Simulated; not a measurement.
## Computed properties of Fe

Fe:
```
Fe
1.0
   -1.41572     1.41572     1.41572
    1.41572    -1.41572     1.41572
    1.41572     1.41572    -1.41572
Fe
1
Direct
  0.00000   0.00000   0.00000
```
The run is spin-polarised; directions of the spins, atom by atom: ↑.

Space group Im-3m (No. 229), bcc (W type); conventional cell a = b = c = 2.831 Å, α = β = γ = 90.00°.

Method: the unnamed program at the PBE level (PAW). Structure relaxed to zero pressure with the same functional. Other levels are named where they apply.

### Cell and energy

```yaml
volume_per_atom: 11.35 Å³
density: 8.17 g/cm³
```

### Electronic structure

```yaml
electronic_character: metallic (no gap)
Density of states at the Fermi level: 0.99 states/eV per atom (mean over ±0.08 eV)
```

### Magnetism

```yaml
magnetic_order: ferromagnetic
net_moment: 2.17 μB per atom
```

### Mechanics

```yaml
Bulk modulus (Birch–Murnaghan fit): 192 GPa
Pressure derivative B′: 5.4
Elastic constants (relaxed ions, GPa): C11 = 277, C12 = 150, C44 = 111
mechanical_stability: stable (all eigenvalues of C positive)
hill_bulk_and_shear_moduli: 192 and 88.9 GPa
Young's modulus: 231 GPa
Poisson's ratio: 0.30
debye_temperature_from_the_elastic_constants: 488 K
```

Measured values beside these (the calculation is for a static lattice, so differences also hold thermal and zero-point effects unless the basis says static lattice):

| quantity | measured | PBE | basis and source |
|---|---|---|---|
| a (Å) | 2.853 | 2.831 | static lattice; 0 K; static lattice: zero-point anharmonic expansion removed; as given in Daniel Mejia-Rodriguez, S. B. Trickey, Physical review. B. (2018), arXiv:1807.09216 |
| B₀ (GPa) | 174 | 192 | static lattice; 0 K; corrected for temperature and zero-point phonon effects; as given in H. Levämäki, M. P. J. Punkkinen, K. Kokko et al., Physical Review B (2014), arXiv:1402.3671 |
| C11 (GPa) | 243 | 277 | 0 K or low temperature; 4 K; as given in Xianwei Sha, R. E. Cohen, Physical Review B (2006), arXiv:cond-mat/0612308 |
| C12 (GPa) | 138 | 150 | 0 K or low temperature; 4 K; as given in Xianwei Sha, R. E. Cohen, Physical Review B (2006), arXiv:cond-mat/0612308 |
| C44 (GPa) | 122 | 111 | 0 K or low temperature; 4 K; as given in Xianwei Sha, R. E. Cohen, Physical Review B (2006), arXiv:cond-mat/0612308 |

The cell was relaxed with PBE under the symmetry of its start. Magnetic state: ferromagnetic, chosen from 3 collinear starts compared on coarse meshes (ties went to the first, and starts can fall back to one state), not a proven ground state. Textbook magnetic order: ferromagnetic. As this level gives no gap, shear constants depend on the k-mesh and smearing (Fermi–Dirac, 0.1 eV here).

Potentials: the earlier of the program's two PAW sets.
